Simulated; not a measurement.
# C₃H₅NO: geometry optimisation

The task is to find a stationary geometry of C₃H₅NO.

Method: RKS PBE0-D4/def2-TZVP; program: unnamed code, Gaussian basis.

Plan: relaxation at PBE0-D4/def2-TZVP.

1 further run of the same task is left out (set aside as unsound or not needed).

### Step 1. The starting structure

SMILES `COCC#N`, 10 atoms, charge 0, spin multiplicity 1.

Atoms are counted from 1 here; the program's logs count them from 0.

Bond lengths: C1–O2 1.404 Å, C1–H6 1.097 Å, C1–H7 1.097 Å, C1–H8 1.088 Å, O2–C3 1.408 Å, C3–C4 1.449 Å, C3–H9 1.105 Å, C3–H10 1.105 Å, C4–N5 1.142 Å. Angles: O2–C1–H6 111.4°, O2–C1–H7 111.4°, O2–C1–H8 106.2°, H6–C1–H7 108.9°, H6–C1–H8 109.5°, H7–C1–H8 109.5°, C1–O2–C3 112.8°, O2–C3–C4 109.8°, O2–C3–H9 111.1°, O2–C3–H10 111.1°, C4–C3–H9 108.3°, C4–C3–H10 108.3°, H9–C3–H10 108.2°, C3–C4–N5 178.9°.

The start is a GFN2-xTB geometry.

### Step 2. Geometry optimisation, PBE0-D4/def2-TZVP

Contents of in.yaml:

```yaml
crystal:
  periodic: [false, false, false]
  atoms:
    - {symbol: C, position_ang: [-0.890850, 1.025640, 0.711960]}
    - {symbol: O, position_ang: [-0.571030, 0.238100, -0.405400]}
    - {symbol: C, position_ang: [0.582840, -0.543840, -0.209900]}
    - {symbol: C, position_ang: [0.847070, -1.333740, -1.395580]}
    - {symbol: N, position_ang: [1.074300, -1.961290, -2.321730]}
    - {symbol: H, position_ang: [-0.078820, 1.721950, 0.956660]}
    - {symbol: H, position_ang: [-1.103360, 0.405350, 1.591630]}
    - {symbol: H, position_ang: [-1.781410, 1.588300, 0.441320]}
    - {symbol: H, position_ang: [1.465010, 0.092210, -0.013510]}
    - {symbol: H, position_ang: [0.456270, -1.232680, 0.644570]}
basis:
  gaussian: {orbitals: def2-TZVP}
hamiltonian: {xc: pbe0, dispersion: d4}
relax: {f_tol: 0.005, max_steps: 150}
```

Run with:

```bash
$ dft run in.yaml --threads 2 --pin off --events-out ev --progress --plain --max-ram 32768MiB --backend cuda --devices 0, --max-vram 18GiB
```

Before running them: what should the planned runs give, taken together? Wanted: point group; shift from the start; total energy; dispersion term; dipole moment.

**Answer**, as computed:

| quantity | value |
| --- | --- |
| point group | Cs |
| steps | 5 |
| shift from the start (rms) | 0.018 Å |
| total energy | -6723.1434 eV |
| dispersion term | -127 meV |
| dipole moment | 4.76 D |

In words: The atoms moved 0.018 Å (rms) from the start; the bond that changed most is O2–C3, from 1.408 to 1.395 Å. No vibrations were run, so it is not proven to be a minimum. The largest Mulliken charge, -0.25 e, sits on O2.

**Sources of the measured values.**

NIST CCCBDB Release 22 (SRD 101), experimental dipoles reports, for the gas of C3H5NO: dipole moment 2.98 D.

Wall-clock times with 10 atoms in the input: PBE0-D4/def2-TZVPP single point, 2.7 s on 2 threads; PBE0-D4/def2-TZVP relaxation, 31 s on one NVIDIA H100 GPU, with 2 threads. They ran on 2 threads of AMD EPYC 7R13, plus one NVIDIA H100 GPU for one of the runs. Each time covers all that its run computed. The hosts and some GPUs were shared with other jobs. The program was a development build.
